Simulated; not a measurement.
**SiH2 (triplet): from Hartree-Fock to the top rungs at distance H1–H2 along a hydrogen transfer = 0.883 Å, cc-pVDZ**

Aim: climb from Hartree-Fock through coupled cluster and multireference methods for SiH2 (triplet) at one geometry and basis, and see what each rung misses.

Method: cc-pVDZ, core rule «outside noble gas», up to 5 orbitals frozen; program: unnamed code, Gaussian basis.

The runs, in order: UHF; CCSD(T) on ROHF; CCSD(T) on UHF; BCCD(T) on ROHF; CISD; CCSDT(Q) on ROHF; CCSDT(Q) on UHF; CISDTQ; CASSCF and MRCISD+Q, 4 electrons in 4 orbitals; CASSCF and NEVPT2, 4 electrons in 4 orbitals; CASSCF and MRCISD+Q, 6 electrons in 6 orbitals; CASSCF and NEVPT2, 6 electrons in 6 orbitals; Full CI.

14 further runs of the same task are left out: 2 that didn't finish, 12 set aside as unsound or not needed.

### Step 1. The system

The geometry derives from fragments relaxed apart (PBE0/def2-TZVP) and kept rigid, so it is no stationary point. A hydrogen atom is moved between rigid fragments.

3 atoms, charge 0, spin multiplicity 3.

Atoms are counted from 1 here; the program's logs count them from 0.

Bond lengths: H2–Si3 1.624 Å.

In the tables R marks a restricted open-shell determinant and U an unrestricted one; 'pair' is the active space of 4 electrons in 4 orbitals; 'valence' is the active space of 6 electrons in 6 orbitals; energies count from the table's Hartree-Fock row.

### Step 2. UHF

in.yaml

```yaml
crystal:
  periodic: [false, false, false]
  atoms:
    - {symbol: H, position_ang: [0.000000, 0.000000, -1.130000]}
    - {symbol: H, position_ang: [0.000000, 0.000000, -0.247000]}
    - {symbol: Si, position_ang: [0.000000, 0.000000, 1.377000]}
basis:
  gaussian: {orbitals: cc-pVDZ}
magnetization: {spin_polarized: true, initial_magnetization: 2}
hamiltonian: {xc: hf}
output: {orbitals: {seedname: orbitals}}
```

Run with:

```bash
$ dft run in.yaml --threads 1 --pin off --events-out ev --progress --plain --max-ram 2393MiB
```

What it wrote:

```text
Functional definition: HF
  name "HF"
  cite "Fock, Z. Phys. 61, 126 (1930) doi:10.1007/BF01340294"
  parent pbe
  exchange = exact_x
  correlation = 0
271 factors; integrals over basis functions are off by at most 1.1e-3 eV
mean field evaluation 1: about -7889.1277 eV, gradient 6.3e0 eV
mean field evaluation 2: about -7889.1284 eV, gradient 6.3e0 eV
mean field evaluation 4: about -7889.6425 eV, gradient 4.7e-1 eV
mean field evaluation 8: about -7889.6473 eV, gradient 2.4e-3 eV
mean field evaluation 16: about -7889.4648 eV, gradient 6.5e-1 eV
mean field evaluation 32: about -7889.6106 eV, gradient 4.8e-1 eV
mean field evaluation 64: about -7889.0522 eV, gradient 6.1e-3 eV
mean field -7889.64731373 eV, -289.9391909846 hartree, gradient 9.9e-6 eV, S^2 2.021820; 3 other end points of the search recorded, 0 dependent functions left out
reference -7889.64731373 eV, -289.9391909846 hartree; 9, 7 occupied and 19, 21 virtual orbitals, 271 factors
Total energy: -7889.64731373 eV, -289.9391909846 hartree
```

Run time: 0.21 s. Hardware: 1 thread of Arm Neoverse V1, shared host.

From the report: ⟨S²⟩ of the determinant 2.022 (pure triplet: 2.00).

### Step 3. CCSD(T) on ROHF

Edit in.yaml of step 2 so:

```diff
@@ -8,4 +8,3 @@
   gaussian: {orbitals: cc-pVDZ}
-magnetization: {spin_polarized: true, initial_magnetization: 2}
-hamiltonian: {xc: hf}
-output: {orbitals: {seedname: orbitals}}
+magnetization: {spin_polarized: false, initial_magnetization: 2}
+correlation: {method: ccsd_t, electrons: outside_noble_gas}
```

The command is unchanged.

What it wrote:

```text
Functional definition: HF
  name "HF"
  cite "Fock, Z. Phys. 61, 126 (1930) doi:10.1007/BF01340294"
  parent pbe
  exchange = exact_x
  correlation = 0
271 factors; integrals over basis functions are off by at most 1.1e-3 eV
mean field evaluation 1: about -7889.0800 eV, gradient 7.6e0 eV
mean field evaluation 2: about -7889.0804 eV, gradient 7.6e0 eV
mean field evaluation 4: about -7889.5133 eV, gradient 3.9e-1 eV
mean field evaluation 8: about -7889.5143 eV, gradient 5.5e-5 eV
mean field evaluation 16: about -7888.3631 eV, gradient 6.6e0 eV
mean field evaluation 32: about -7889.5121 eV, gradient 2.1e-1 eV
mean field evaluation 64: about -7888.8176 eV, gradient 4.7e-1 eV
mean field evaluation 96: about -7888.8197 eV, gradient 3.4e-1 eV
mean field -7889.51425316 eV, -289.9343010987 hartree, gradient 2.9e-6 eV, S^2 2.000000; 7 other end points of the search recorded, 0 dependent functions left out
mean field evaluation 128: about -7889.5840 eV, gradient 8.8e-1 eV
determinant -7889.51425316 eV, -289.9343010987 hartree, with singles and doubles -7892.61195931 eV, -290.0481397001 hartree
determinant -7888.82123254 eV, -289.9088330608 hartree, with singles and doubles -7891.97305370 eV, -290.0246603520 hartree
5 core orbitals not correlated: weight in the atoms' cores, before any rotation towards them, 1.000 or more for the frozen orbitals, at most 0.000 for the correlated occupied ones
reference -7889.51425316 eV, -289.9343010987 hartree; 4, 2 occupied and 19, 21 virtual orbitals, 271 factors
second order -2.27472571 eV of doubles, -0.07432559 eV of singles
cycle   1  -3.09740013 eV  change    3.1e-4 eV  update   3.7e-4
cycle   2  -3.09719239 eV  change    2.1e-4 eV  update   2.4e-4
cycle   3  -3.09723103 eV  change   -3.9e-5 eV  update   5.9e-5
cycle   4  -3.09726027 eV  change   -2.9e-5 eV  update   2.3e-5
cycle   5  -3.09727809 eV  change   -1.8e-5 eV  update   7.2e-6
cycle   6  -3.09728356 eV  change   -5.5e-6 eV  update   3.1e-6
perturbative correction -0.06328751 eV, -0.0023257729 hartree
Total energy: -7892.67482422 eV, -290.0504499430 hartree
```

It took 0.6 s on 1 thread of Arm Neoverse V1, shared host.

From the report: correlation -3.1606 eV; T1 0.025; largest double amplitude 0.11.

### Step 4. CCSD(T) on UHF

Edit in.yaml of step 3 so:

```diff
@@ -8,3 +8,3 @@
   gaussian: {orbitals: cc-pVDZ}
-magnetization: {spin_polarized: false, initial_magnetization: 2}
+magnetization: {spin_polarized: true, initial_magnetization: 2}
 correlation: {method: ccsd_t, electrons: outside_noble_gas}
```

Launched as before.

What it wrote:

```text
Functional definition: HF
  name "HF"
  cite "Fock, Z. Phys. 61, 126 (1930) doi:10.1007/BF01340294"
  parent pbe
  exchange = exact_x
  correlation = 0
271 factors; integrals over basis functions are off by at most 1.1e-3 eV
mean field evaluation 1: about -7889.1277 eV, gradient 6.3e0 eV
mean field evaluation 2: about -7889.1284 eV, gradient 6.3e0 eV
mean field evaluation 4: about -7889.6425 eV, gradient 4.7e-1 eV
mean field evaluation 8: about -7889.6473 eV, gradient 2.4e-3 eV
mean field evaluation 16: about -7888.1645 eV, gradient 7.3e0 eV
mean field evaluation 32: about -7889.0779 eV, gradient 3.7e0 eV
mean field evaluation 64: about -7889.0517 eV, gradient 6.5e-2 eV
mean field evaluation 96: about -7889.6345 eV, gradient 4.6e-1 eV
mean field -7889.64731373 eV, -289.9391909846 hartree, gradient 3.0e-6 eV, S^2 2.021820; 9 other end points of the search recorded, 0 dependent functions left out
determinant -7889.64731373 eV, -289.9391909846 hartree, with singles and doubles -7892.61575883 eV, -290.0482793299 hartree
determinant -7889.05193114 eV, -289.9173110779 hartree, with singles and doubles -7891.97739878 eV, -290.0248200308 hartree
5 core orbitals not correlated: weight in the atoms' cores, before any rotation towards them, 1.000 or more for the frozen orbitals, at most 0.000 for the correlated occupied ones
reference -7889.64731373 eV, -289.9391909846 hartree; 4, 2 occupied and 19, 21 virtual orbitals, 271 factors
second order -2.22141256 eV of doubles, -0.00000000 eV of singles
cycle   1  -2.96814381 eV  change    3.0e-4 eV  update   4.8e-4
cycle   2  -2.96787083 eV  change    2.7e-4 eV  update   3.5e-4
cycle   3  -2.96791744 eV  change   -4.7e-5 eV  update   1.3e-4
cycle   4  -2.96796767 eV  change   -5.0e-5 eV  update   5.5e-5
cycle   5  -2.96800979 eV  change   -4.2e-5 eV  update   2.3e-5
cycle   6  -2.96801869 eV  change   -8.9e-6 eV  update   1.0e-5
cycle   7  -2.96801034 eV  change    8.4e-6 eV  update   3.1e-6
cycle   8  -2.96800721 eV  change    3.1e-6 eV  update   7.9e-7
perturbative correction -0.06033473 eV, -0.0022172603 hartree
Total energy: -7892.67565567 eV, -290.0504804982 hartree
```

Run time: 0.57 s. Hardware: 1 thread of Arm Neoverse V1, shared host.

From the report: ⟨S²⟩ of the determinant 2.022 (pure triplet: 2.00); correlation -3.0283 eV; T1 0.016; largest double amplitude 0.11.

### Step 5. BCCD(T) on ROHF

Edit in.yaml of step 4 so:

```diff
@@ -8,3 +8,3 @@
   gaussian: {orbitals: cc-pVDZ}
-magnetization: {spin_polarized: true, initial_magnetization: 2}
-correlation: {method: ccsd_t, electrons: outside_noble_gas}
+magnetization: {spin_polarized: false, initial_magnetization: 2}
+correlation: {method: bccd_t, electrons: outside_noble_gas}
```

The command is unchanged.

What it wrote:

```text
Functional definition: HF
  name "HF"
  cite "Fock, Z. Phys. 61, 126 (1930) doi:10.1007/BF01340294"
  parent pbe
  exchange = exact_x
  correlation = 0
271 factors; integrals over basis functions are off by at most 1.1e-3 eV
mean field evaluation 1: about -7889.0800 eV, gradient 7.6e0 eV
mean field evaluation 2: about -7889.0804 eV, gradient 7.6e0 eV
mean field evaluation 4: about -7889.5133 eV, gradient 3.9e-1 eV
mean field evaluation 8: about -7889.5143 eV, gradient 5.5e-5 eV
mean field evaluation 16: about -7888.3631 eV, gradient 6.6e0 eV
mean field evaluation 32: about -7889.5121 eV, gradient 2.1e-1 eV
mean field evaluation 64: about -7888.8176 eV, gradient 4.7e-1 eV
mean field evaluation 96: about -7888.8197 eV, gradient 3.4e-1 eV
mean field -7889.51425316 eV, -289.9343010987 hartree, gradient 2.9e-6 eV, S^2 2.000000; 7 other end points of the search recorded, 0 dependent functions left out
mean field evaluation 128: about -7889.5840 eV, gradient 8.8e-1 eV
determinant -7889.51425316 eV, -289.9343010987 hartree, with singles and doubles -7892.61195931 eV, -290.0481397001 hartree
determinant -7888.82123254 eV, -289.9088330608 hartree, with singles and doubles -7891.97305370 eV, -290.0246603520 hartree
5 core orbitals not correlated: weight in the atoms' cores, before any rotation towards them, 1.000 or more for the frozen orbitals, at most 0.000 for the correlated occupied ones
reference -7889.51425316 eV, -289.9343010987 hartree; 4, 2 occupied and 19, 21 virtual orbitals, 271 factors
second order -2.27472571 eV of doubles, -0.07432559 eV of singles
cycle   1  -3.10074499 eV  change   -3.0e-3 eV  update   3.2e-3
cycle   2  -3.09843078 eV  change    2.3e-3 eV  update   1.3e-3
cycle   3  -3.09736832 eV  change    1.1e-3 eV  update   7.7e-4
cycle   4  -3.09750942 eV  change   -1.4e-4 eV  update   3.9e-4
cycle   5  -3.09761750 eV  change   -1.1e-4 eV  update   1.7e-4
cycle   6  -3.09762562 eV  change   -8.1e-6 eV  update   8.1e-5
cycle   7  -3.09763020 eV  change   -4.6e-6 eV  update   3.6e-5
cycle   8  -3.09762588 eV  change    4.3e-6 eV  update   1.4e-5
cycle   9  -3.09762381 eV  change    2.1e-6 eV  update   6.0e-6
perturbative correction -0.06338969 eV, -0.0023295281 hartree
Total energy: -7892.67526665 eV, -290.0504662020 hartree
```

Run time: 0.72 s. Hardware: 1 thread of Arm Neoverse V1, shared host.

From the report: correlation -3.1610 eV; largest double amplitude 0.11.

### Step 6. CISD

Edit in.yaml of step 5 so:

```diff
@@ -9,2 +9,2 @@
 magnetization: {spin_polarized: false, initial_magnetization: 2}
-correlation: {method: bccd_t, electrons: outside_noble_gas}
+correlation: {active_space: {ras: {orbitals: [2, 2, 19], electrons: 6, max_holes: 2, max_particles: 2}, fixed_orbitals: true}}
```

Same command.

What it wrote:

```text
Functional definition: HF
  name "HF"
  cite "Fock, Z. Phys. 61, 126 (1930) doi:10.1007/BF01340294"
  parent pbe
  exchange = exact_x
  correlation = 0
271 factors; integrals over basis functions are off by at most 1.1e-3 eV
mean field evaluation 1: about -7889.0800 eV, gradient 7.6e0 eV
mean field evaluation 2: about -7889.0804 eV, gradient 7.6e0 eV
mean field evaluation 4: about -7889.5133 eV, gradient 3.9e-1 eV
mean field evaluation 8: about -7889.5143 eV, gradient 5.5e-5 eV
mean field evaluation 16: about -7888.8212 eV, gradient 1.5e-5 eV
mean field evaluation 32: about -7888.8216 eV, gradient 4.9e-3 eV
mean field -7889.51425316 eV, -289.9343010987 hartree, gradient 2.9e-6 eV, S^2 2.000000; 7 other end points of the search recorded, 0 dependent functions left out
reference -7889.51425316 eV, -289.9343010987 hartree; 9, 7 occupied and 19, 21 virtual orbitals, 271 factors
state -7892.50780206 eV, -290.0443119917 hartree
Total energy: -7892.50780206 eV, -290.0443119917 hartree
```

Wall time 0.63 s (1 thread of Arm Neoverse V1, shared host).

From the report: 3,868 determinants.

### Step 7. CCSDT(Q) on ROHF

Edit in.yaml of step 6 so:

```diff
@@ -9,2 +9,2 @@
 magnetization: {spin_polarized: false, initial_magnetization: 2}
-correlation: {active_space: {ras: {orbitals: [2, 2, 19], electrons: 6, max_holes: 2, max_particles: 2}, fixed_orbitals: true}}
+correlation: {method: ccsdt_q, electrons: outside_noble_gas}
```

Launched as before.

What it wrote:

```text
Functional definition: HF
  name "HF"
  cite "Fock, Z. Phys. 61, 126 (1930) doi:10.1007/BF01340294"
  parent pbe
  exchange = exact_x
  correlation = 0
477 factors; integrals over basis functions are off by at most 2.6e-7 eV
mean field evaluation 1: about -7889.0800 eV, gradient 7.6e0 eV
mean field evaluation 2: about -7889.0804 eV, gradient 7.6e0 eV
mean field evaluation 4: about -7889.5134 eV, gradient 3.9e-1 eV
mean field evaluation 8: about -7889.5143 eV, gradient 5.8e-5 eV
mean field evaluation 16: about -7888.3631 eV, gradient 6.6e0 eV
mean field evaluation 32: about -7889.5122 eV, gradient 2.1e-1 eV
mean field evaluation 64: about -7888.8177 eV, gradient 4.7e-1 eV
mean field evaluation 96: about -7888.8197 eV, gradient 3.4e-1 eV
mean field -7889.51426089 eV, -289.9343013830 hartree, gradient 2.5e-7 eV, S^2 2.000000; 7 other end points of the search recorded, 0 dependent functions left out
mean field evaluation 128: about -7889.5860 eV, gradient 8.6e-1 eV
determinant -7889.51426089 eV, -289.9343013830 hartree, with singles and doubles -7892.61196801 eV, -290.0481400200 hartree
determinant -7888.82124149 eV, -289.9088333895 hartree, with singles and doubles -7891.97306458 eV, -290.0246607519 hartree
5 core orbitals not correlated: weight in the atoms' cores, before any rotation towards them, 1.000 or more for the frozen orbitals, at most 0.000 for the correlated occupied ones
reference -7889.51426089 eV, -289.9343013830 hartree; 4, 2 occupied and 19, 21 virtual orbitals, 477 factors
second order -2.27473669 eV of doubles, -0.07432578 eV of singles
cycle   1  -2.87393204 eV  change   -5.2e-1 eV  update   6.7e-2
cycle   2  -3.15087127 eV  change   -2.8e-1 eV  update   2.9e-2
cycle   3  -3.17166876 eV  change   -2.1e-2 eV  update   9.1e-3
cycle   4  -3.18008898 eV  change   -8.4e-3 eV  update   4.7e-3
cycle   5  -3.17924972 eV  change    8.4e-4 eV  update   2.0e-3
cycle   6  -3.17857977 eV  change    6.7e-4 eV  update   8.6e-4
cycle   7  -3.17946504 eV  change   -8.9e-4 eV  update   5.2e-4
cycle   8  -3.17958285 eV  change   -1.2e-4 eV  update   3.0e-4
cycle   9  -3.17932795 eV  change    2.5e-4 eV  update   1.6e-4
cycle  10  -3.17937112 eV  change   -4.3e-5 eV  update   7.9e-5
cycle  11  -3.17942416 eV  change   -5.3e-5 eV  update   3.3e-5
cycle  12  -3.17942536 eV  change   -1.2e-6 eV  update   1.2e-5
cycle  13  -3.17941309 eV  change    1.2e-5 eV  update   5.1e-6
cycle  14  -3.17941086 eV  change    2.2e-6 eV  update   1.9e-6
cycle  15  -3.17941147 eV  change   -6.1e-7 eV  update   8.5e-7
cycle  16  -3.17941244 eV  change   -9.7e-7 eV  update   3.5e-7
cycle  17  -3.17941251 eV  change   -7.0e-8 eV  update   1.5e-7
perturbative correction -0.00230572 eV, -0.0000847337 hartree
Total energy: -7892.69597912 eV, -290.0512273712 hartree
```

Run time: 2.8 s. Hardware: 1 thread of Arm Neoverse V1, shared host.

From the report: correlation -3.1817 eV; T1 0.025; largest double amplitude 0.12.

### Step 8. CCSDT(Q) on UHF

Edit in.yaml of step 7 so:

```diff
@@ -8,3 +8,3 @@
   gaussian: {orbitals: cc-pVDZ}
-magnetization: {spin_polarized: false, initial_magnetization: 2}
+magnetization: {spin_polarized: true, initial_magnetization: 2}
 correlation: {method: ccsdt_q, electrons: outside_noble_gas}
```

The command is unchanged.

What it wrote:

```text
Functional definition: HF
  name "HF"
  cite "Fock, Z. Phys. 61, 126 (1930) doi:10.1007/BF01340294"
  parent pbe
  exchange = exact_x
  correlation = 0
477 factors; integrals over basis functions are off by at most 2.6e-7 eV
mean field evaluation 1: about -7889.1277 eV, gradient 6.3e0 eV
mean field evaluation 2: about -7889.1284 eV, gradient 6.3e0 eV
mean field evaluation 4: about -7889.6426 eV, gradient 4.7e-1 eV
mean field evaluation 8: about -7889.6473 eV, gradient 2.4e-3 eV
mean field evaluation 16: about -7888.1645 eV, gradient 7.3e0 eV
mean field evaluation 32: about -7889.0786 eV, gradient 3.7e0 eV
mean field evaluation 64: about -7889.0517 eV, gradient 6.6e-2 eV
mean field evaluation 96: about -7889.6346 eV, gradient 4.6e-1 eV
mean field -7889.64732249 eV, -289.9391913065 hartree, gradient 3.0e-6 eV, S^2 2.021821; 9 other end points of the search recorded, 0 dependent functions left out
determinant -7889.64732249 eV, -289.9391913065 hartree, with singles and doubles -7892.61576755 eV, -290.0482796502 hartree
determinant -7889.05194056 eV, -289.9173114240 hartree, with singles and doubles -7891.97740997 eV, -290.0248204419 hartree
5 core orbitals not correlated: weight in the atoms' cores, before any rotation towards them, 1.000 or more for the frozen orbitals, at most 0.000 for the correlated occupied ones
reference -7889.64732249 eV, -289.9391913065 hartree; 4, 2 occupied and 19, 21 virtual orbitals, 477 factors
second order -2.22142249 eV of doubles, -0.00000000 eV of singles
cycle   1  -2.73039775 eV  change   -5.1e-1 eV  update   6.7e-2
cycle   2  -3.01577731 eV  change   -2.9e-1 eV  update   3.0e-2
cycle   3  -3.03871709 eV  change   -2.3e-2 eV  update   1.0e-2
cycle   4  -3.04739189 eV  change   -8.7e-3 eV  update   5.0e-3
cycle   5  -3.04646942 eV  change    9.2e-4 eV  update   2.0e-3
cycle   6  -3.04588169 eV  change    5.9e-4 eV  update   7.5e-4
cycle   7  -3.04656183 eV  change   -6.8e-4 eV  update   4.4e-4
cycle   8  -3.04673048 eV  change   -1.7e-4 eV  update   2.6e-4
cycle   9  -3.04651979 eV  change    2.1e-4 eV  update   1.5e-4
cycle  10  -3.04655386 eV  change   -3.4e-5 eV  update   8.2e-5
cycle  11  -3.04659885 eV  change   -4.5e-5 eV  update   3.9e-5
cycle  12  -3.04660843 eV  change   -9.6e-6 eV  update   1.4e-5
cycle  13  -3.04659409 eV  change    1.4e-5 eV  update   5.8e-6
cycle  14  -3.04659110 eV  change    3.0e-6 eV  update   2.2e-6
cycle  15  -3.04659151 eV  change   -4.1e-7 eV  update   1.1e-6
cycle  16  -3.04659276 eV  change   -1.3e-6 eV  update   4.3e-7
cycle  17  -3.04659299 eV  change   -2.3e-7 eV  update   1.7e-7
perturbative correction -0.00221168 eV, -0.0000812779 hartree
Total energy: -7892.69612717 eV, -290.0512328119 hartree
```

Run time: 2.6 s. Hardware: 1 thread of Arm Neoverse V1, shared host.

From the report: ⟨S²⟩ of the determinant 2.022 (pure triplet: 2.00); correlation -3.0488 eV; T1 0.016; largest double amplitude 0.12.

### Step 9. CISDTQ

Edit in.yaml of step 8 so:

```diff
@@ -8,3 +8,3 @@
   gaussian: {orbitals: cc-pVDZ}
-magnetization: {spin_polarized: true, initial_magnetization: 2}
-correlation: {method: ccsdt_q, electrons: outside_noble_gas}
+magnetization: {spin_polarized: false, initial_magnetization: 2}
+correlation: {active_space: {ras: {orbitals: [2, 2, 19], electrons: 6, max_holes: 4, max_particles: 4}, fixed_orbitals: true}}
```

The command is unchanged.

What it wrote:

```text
Functional definition: HF
  name "HF"
  cite "Fock, Z. Phys. 61, 126 (1930) doi:10.1007/BF01340294"
  parent pbe
  exchange = exact_x
  correlation = 0
271 factors; integrals over basis functions are off by at most 1.1e-3 eV
mean field evaluation 1: about -7889.0800 eV, gradient 7.6e0 eV
mean field evaluation 2: about -7889.0804 eV, gradient 7.6e0 eV
mean field evaluation 4: about -7889.5133 eV, gradient 3.9e-1 eV
mean field evaluation 8: about -7889.5143 eV, gradient 5.5e-5 eV
mean field evaluation 16: about -7888.8212 eV, gradient 1.5e-5 eV
mean field evaluation 32: about -7888.8216 eV, gradient 4.9e-3 eV
mean field -7889.51425316 eV, -289.9343010987 hartree, gradient 2.9e-6 eV, S^2 2.000000; 7 other end points of the search recorded, 0 dependent functions left out
reference -7889.51425316 eV, -289.9343010987 hartree; 9, 7 occupied and 19, 21 virtual orbitals, 271 factors
state -7892.69398235 eV, -290.0511539913 hartree
Total energy: -7892.69398235 eV, -290.0511539913 hartree
```

Wall time 2 s (1 thread of Arm Neoverse V1, shared host).

From the report: 216,328 determinants.

[end of part 1 of 2]
